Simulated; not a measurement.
**CH6AlB: a spread of methods and bases**

How do the results and run time of CH6AlB respond when the settings are drawn wide?

Method: the settings change from run to run; program: unnamed code, Gaussian basis.

## Step 1: The relaxed structure

The geometry comes from an earlier relaxation with PBE0-D4 in a triple-zeta def2 set; it is a stationary point, not always the lowest conformer.

SMILES `C[BH][AlH2]`, 9 atoms, charge 0, spin multiplicity 1.

Atoms are counted from 1 here; the program's logs count them from 0.

Bond lengths: C1–B2 1.558 Å, C1–H4 1.091 Å, C1–H5 1.094 Å, C1–H6 1.106 Å, B2–Al3 2.128 Å, B2–H7 1.207 Å, Al3–H8 1.597 Å, Al3–H9 1.596 Å. Angles: B2–C1–H4 117.4°, B2–C1–H5 114.3°, B2–C1–H6 102.6°, H4–C1–H5 109.8°, H4–C1–H6 106.4°, H5–C1–H6 105.0°, C1–B2–Al3 127.0°, C1–B2–H7 115.2°, Al3–B2–H7 117.7°, B2–Al3–H8 121.8°, B2–Al3–H9 121.4°, H8–Al3–H9 116.8°.

As a file:

```xyz
9

C    -0.67249    0.65100   -1.10548
B     0.38984    0.49251    0.02315
Al    0.67329   -1.19629    1.28657
H    -1.12795   -0.25965   -1.49739
H    -0.35742    1.29397   -1.93224
H    -1.48062    1.21144   -0.60023
H     1.07043    1.46792    0.22987
H    -0.16026   -1.38656    2.63501
H     1.75349   -2.32073    0.94374
```

## Step 2: PBE/cc-pVTZ-DK

Options: atoms shaken by 0.08 Å, a point charge of -1.00 e beside it, D3(BJ) dispersion.

in.yaml

```yaml
crystal:
  periodic: [false, false, false]
  atoms:
    - {symbol: C, position_ang: [-0.595572, 0.565164, -1.212600]}
    - {symbol: B, position_ang: [0.443720, 0.501625, 0.086036]}
    - {symbol: Al, position_ang: [0.743011, -1.246814, 1.240713]}
    - {symbol: H, position_ang: [-0.952586, -0.284829, -1.595603]}
    - {symbol: H, position_ang: [-0.355878, 1.281200, -1.834930]}
    - {symbol: H, position_ang: [-1.446741, 1.191386, -0.626053]}
    - {symbol: H, position_ang: [1.087670, 1.462122, 0.236632]}
    - {symbol: H, position_ang: [-0.267152, -1.467038, 2.556977]}
    - {symbol: H, position_ang: [1.717785, -2.310495, 0.971401]}
basis:
  gaussian: {orbitals: cc-pVTZ-DK, point_charges: [{charge: -1.00, position_ang: [6.422, -0.415, 0.089]}]}
hamiltonian: {xc: {name: PBE}, dispersion: d3bj}
```

Launch:

```
dft run in.yaml --threads 2 --pin off --events-out ev --progress --plain --max-ram 4352MiB
```

Output:

```text
Functional definition: PBE
  name "PBE"
  cite "Perdew, Burke & Ernzerhof, Phys. Rev. Lett. 77, 3865 (1996) doi:10.1103/PhysRevLett.77.3865"
  parent pbe
  parameter kappa = 0.804
  parameter beta = 0.06672455060314922
  exchange = pbe_x(kappa = kappa, mu = beta*pi^2/3)
  correlation = pbe_c(beta = beta)
1008 factors; their error is unknown
mean field evaluation 1: about -8402.7311 eV, gradient 6.2e1 eV
mean field evaluation 2: about -8376.7567 eV, gradient 1.0e2 eV
mean field evaluation 4: about -8412.0355 eV, gradient 8.2e0 eV
mean field evaluation 8: about -8412.3011 eV, gradient 1.1e-1 eV
mean field evaluation 16: about -8412.2804 eV, gradient 2.5e-4 eV
mean field -8412.28036012 eV, -309.1456011858 hartree, gradient 4.0e-5 eV, S^2 0.000000; 0 other end points of the search recorded, 0 dependent functions left out
reference -8412.28040931 eV, -309.1456029935 hartree; 15, 15 occupied and 163, 163 virtual orbitals, 1008 factors
Total energy: -8412.40966227 eV, -309.1503529525 hartree
Relativity: scalar
```

Wall time 0.8 s (2 threads of AMD EPYC 9R45, shared host).

## Step 3: RPBE/aug-cc-pVTZ

Options: D3(BJ) dispersion.

in.yaml

```yaml
crystal:
  periodic: [false, false, false]
  atoms:
    - {symbol: C, position_ang: [-0.672491, 0.651000, -1.105481]}
    - {symbol: B, position_ang: [0.389844, 0.492507, 0.023154]}
    - {symbol: Al, position_ang: [0.673286, -1.196291, 1.286572]}
    - {symbol: H, position_ang: [-1.127953, -0.259652, -1.497394]}
    - {symbol: H, position_ang: [-0.357424, 1.293970, -1.932244]}
    - {symbol: H, position_ang: [-1.480624, 1.211443, -0.600231]}
    - {symbol: H, position_ang: [1.070434, 1.467924, 0.229874]}
    - {symbol: H, position_ang: [-0.160263, -1.386564, 2.635005]}
    - {symbol: H, position_ang: [1.753491, -2.320735, 0.943742]}
basis:
  gaussian: {orbitals: aug-cc-pVTZ}
hamiltonian: {xc: {name: RPBE}, dispersion: d3bj}
```

Launched as before.

Output:

```text
Functional definition: RPBE
  name "RPBE"
  cite "Hammer, Hansen & Nørskov, Phys. Rev. B 59, 7413 (1999) doi:10.1103/PhysRevB.59.7413"
  cite "Perdew, Burke & Ernzerhof, Phys. Rev. Lett. 77, 3865 (1996) doi:10.1103/PhysRevLett.77.3865"
  parameter kappa = 0.804
  parameter beta = 0.06672455060314922
  exchange = rpbe_x(kappa = kappa, mu = beta*pi^2/3)
  correlation = pbe_c(beta = beta)
1168 factors; their error is unknown
mean field evaluation 1: about -8396.6506 eV, gradient 6.4e1 eV
mean field evaluation 2: about -8359.0098 eV, gradient 1.1e2 eV
mean field evaluation 4: about -8406.7664 eV, gradient 1.0e1 eV
mean field evaluation 8: about -8407.1890 eV, gradient 1.4e-1 eV
mean field evaluation 16: about -8407.1609 eV, gradient 2.9e-4 eV
mean field -8407.16092212 eV, -308.9574653097 hartree, gradient 3.9e-5 eV, S^2 0.000000; 0 other end points of the search recorded, 0 dependent functions left out
reference -8407.16099290 eV, -308.9574679106 hartree; 15, 15 occupied and 265, 265 virtual orbitals, 1168 factors
Total energy: -8407.92404298 eV, -308.9855094839 hartree
```

Run time: 1.7 s. Hardware: 2 threads of AMD EPYC 9R45, shared host; peak memory 0.34 GiB.

## Step 4: B2GP-PLYP/cc-pVDZ

Options: the search for lower states set to off.

in.yaml, as its differences from that of step 3:

```diff
@@ -13,3 +13,5 @@
 basis:
-  gaussian: {orbitals: aug-cc-pVTZ}
-hamiltonian: {xc: {name: RPBE}, dispersion: d3bj}
+  gaussian: {orbitals: cc-pVDZ}
+hamiltonian: {xc: {name: B2GP-PLYP}}
+scf: {lower_state_search: off}
+output: {forces: true}
```

The command is unchanged.

Output (excerpt; [...] marks lines left out):

```text
Functional definition: B2GP-PLYP
  name "B2GP-PLYP"
  cite "Karton, Tarnopolsky, Lamère, Schatz & Martin, J. Phys. Chem. A 112, 12868 (2008) doi:10.1021/jp801805p"
  cite "Becke, Phys. Rev. A 38, 3098 (1988) doi:10.1103/PhysRevA.38.3098"
  cite "Lee, Yang & Parr, Phys. Rev. B 37, 785 (1988) doi:10.1103/PhysRevB.37.785"
[...]
700 factors; integrals over basis functions are off by at most 9.3e-4 eV
[...]
mean field -8395.89239750 eV, -308.5433546680 hartree, gradient 4.7e-6 eV, S^2 0.000000; 0 other end points of the search recorded, 0 dependent functions left out
7 core orbitals not correlated: weight in the atoms' cores, before any rotation towards them, 1.000 or more for the frozen orbitals, at most 0.000 for the correlated occupied ones
reference -8395.89252568 eV, -308.5433593785 hartree; 8, 8 occupied and 61, 61 virtual orbitals, 700 factors
[...]
Atom 0 at    -0.672491     0.651000    -1.105481 Å, force    -0.039638    -0.000386    -0.074923 eV/Å
Atom 1 at     0.389844     0.492507     0.023154 Å, force     0.111177    -0.055621     0.120201 eV/Å
Atom 2 at     0.673286    -1.196291     1.286572 Å, force     0.022220    -0.125345     0.097256 eV/Å
Atom 3 at    -1.127953    -0.259652    -1.497394 Å, force    -0.098920    -0.210594    -0.089158 eV/Å
Atom 4 at    -0.357424     1.293970    -1.932244 Å, force     0.076369     0.133595    -0.186601 eV/Å
Atom 5 at    -1.480624     1.211443    -0.600231 Å, force    -0.157288     0.112011     0.113830 eV/Å
Atom 6 at     1.070434     1.467924     0.229874 Å, force     0.089552     0.138255     0.028517 eV/Å
Atom 7 at    -0.160263    -1.386564     2.635005 Å, force     0.014468    -0.004733    -0.018680 eV/Å
Atom 8 at     1.753491    -2.320735     0.943742 Å, force    -0.017939     0.012819     0.009558 eV/Å
Dipole moment:    -0.124062     0.142929    -0.168855 e Å
Checks for a lower state left out: starts, cluster_reference, orbital_swaps, neighbouring_geometries, increment
```

Wall time 1.3 s (2 threads of AMD EPYC 9R45, shared host).

Largest force 0.249 eV/Å, dipole 1.22 D.

## Step 5: r2SCAN50/x2c-TZVPPall

Set apart from the defaults: coordinates scaled by 1.25.

in.yaml

```yaml
crystal:
  periodic: [false, false, false]
  atoms:
    - {symbol: C, position_ang: [-0.840614, 0.813750, -1.381851]}
    - {symbol: B, position_ang: [0.487305, 0.615633, 0.028942]}
    - {symbol: Al, position_ang: [0.841607, -1.495364, 1.608215]}
    - {symbol: H, position_ang: [-1.409941, -0.324565, -1.871742]}
    - {symbol: H, position_ang: [-0.446780, 1.617463, -2.415305]}
    - {symbol: H, position_ang: [-1.850780, 1.514303, -0.750288]}
    - {symbol: H, position_ang: [1.338043, 1.834905, 0.287343]}
    - {symbol: H, position_ang: [-0.200328, -1.733206, 3.293756]}
    - {symbol: H, position_ang: [2.191863, -2.900919, 1.179678]}
basis:
  gaussian: {orbitals: x2c-TZVPPall}
hamiltonian: {xc: {name: r2SCAN50}}
output: {forces: true}
```

The command is unchanged.

Output (excerpt; [...] marks lines left out):

```text
Functional definition: r2SCAN50
  name "r2SCAN50"
  cite "Bursch, Neugebauer, Ehlert & Grimme, J. Chem. Phys. 156, 134105 (2022) doi:10.1063/5.0086040"
  cite "Furness, Kaplan, Ning, Perdew & Sun, J. Phys. Chem. Lett. 11, 8208 (2020) doi:10.1021/acs.jpclett.0c02405"
  cite "Furness, Kaplan, Ning, Perdew & Sun, J. Phys. Chem. Lett. 11, 9248 (2020) doi:10.1021/acs.jpclett.0c03077"
  parent r2scan
[...]
1100 factors; their error is unknown
[...]
mean field -8410.46734918 eV, -309.0789742629 hartree, gradient 3.0e-5 eV, S^2 0.000000; 0 other end points of the search recorded, 0 dependent functions left out
[...]
reference -8410.46735905 eV, -309.0789746256 hartree; 15, 15 occupied and 173, 173 virtual orbitals, 1100 factors
Total energy: -8410.46735905 eV, -309.0789746256 hartree
Relativity: scalar
Atom 0 at    -0.840614     0.813750    -1.381851 Å, force    -1.239762     0.836697     0.025299 eV/Å
Atom 1 at     0.487305     0.615633     0.028942 Å, force    -0.486731     1.530956    -1.154666 eV/Å
Atom 2 at     0.841607    -1.495364     1.608215 Å, force     0.041910    -0.372970     0.240836 eV/Å
Atom 3 at    -1.409941    -0.324565    -1.871742 Å, force     2.160156     4.098276     1.811506 eV/Å
Atom 4 at    -0.446780     1.617463    -2.415305 Å, force    -1.320327    -2.946561     3.725555 eV/Å
Atom 5 at    -1.850780     1.514303    -0.750288 Å, force     3.433556    -2.428564    -2.189214 eV/Å
Atom 6 at     1.338043     1.834905     0.287343 Å, force    -2.162969    -3.023833    -0.704068 eV/Å
Atom 7 at    -0.200328    -1.733206     3.293756 Å, force     1.427868     0.353113    -2.327691 eV/Å
Atom 8 at     2.191863    -2.900919     1.179678 Å, force    -1.853700     1.952885     0.572443 eV/Å
Dipole moment:    -0.052446     0.112173    -0.112173 e Å
```

It took 2 s on 2 threads of AMD EPYC 9R45, shared host; peak memory 0.36 GiB.

Largest force 4.974 eV/Å, dipole 0.80 D.

## Step 6: rPW86-PBE/aug-cc-pVTZ

Options: atoms shaken by 0.03 Å.

in.yaml

```yaml
crystal:
  periodic: [false, false, false]
  atoms:
    - {symbol: C, position_ang: [-0.625341, 0.636544, -1.125078]}
    - {symbol: B, position_ang: [0.383446, 0.473450, 0.082133]}
    - {symbol: Al, position_ang: [0.695473, -1.151836, 1.249740]}
    - {symbol: H, position_ang: [-1.147915, -0.258424, -1.514399]}
    - {symbol: H, position_ang: [-0.332857, 1.335827, -1.912422]}
    - {symbol: H, position_ang: [-1.509465, 1.253569, -0.569670]}
    - {symbol: H, position_ang: [1.038823, 1.419733, 0.242494]}
    - {symbol: H, position_ang: [-0.165915, -1.314810, 2.652748]}
    - {symbol: H, position_ang: [1.768502, -2.290194, 0.993037]}
basis:
  gaussian: {orbitals: aug-cc-pVTZ}
hamiltonian: {xc: {name: rPW86-PBE}}
```

Launched as before.

Output:

```text
Functional definition: rPW86-PBE
  name "rPW86-PBE"
  cite "Murray, Lee & Langreth, J. Chem. Theory Comput. 5, 2754 (2009) doi:10.1021/ct900365q"
  cite "Perdew, Burke & Ernzerhof, Phys. Rev. Lett. 77, 3865 (1996) doi:10.1103/PhysRevLett.77.3865"
  parent pbe
  exchange = rpw86_x
  correlation = pbe_c
1168 factors; their error is unknown
mean field evaluation 1: about -8407.8152 eV, gradient 6.7e1 eV
mean field evaluation 2: about -8365.2671 eV, gradient 1.2e2 eV
mean field evaluation 4: about -8418.8009 eV, gradient 1.2e1 eV
mean field evaluation 8: about -8419.3821 eV, gradient 2.3e-1 eV
mean field evaluation 16: about -8419.3526 eV, gradient 3.8e-4 eV
mean field -8419.35257544 eV, -309.4055003054 hartree, gradient 3.0e-5 eV, S^2 0.000000; 0 other end points of the search recorded, 0 dependent functions left out
reference -8419.35274383 eV, -309.4055064936 hartree; 15, 15 occupied and 265, 265 virtual orbitals, 1168 factors
Total energy: -8419.35274383 eV, -309.4055064936 hartree
```

Wall time 4.2 s (2 threads of AMD EPYC 9R45, shared host); peak memory 0.38 GiB.

(Part 1 of 2 ends here.)
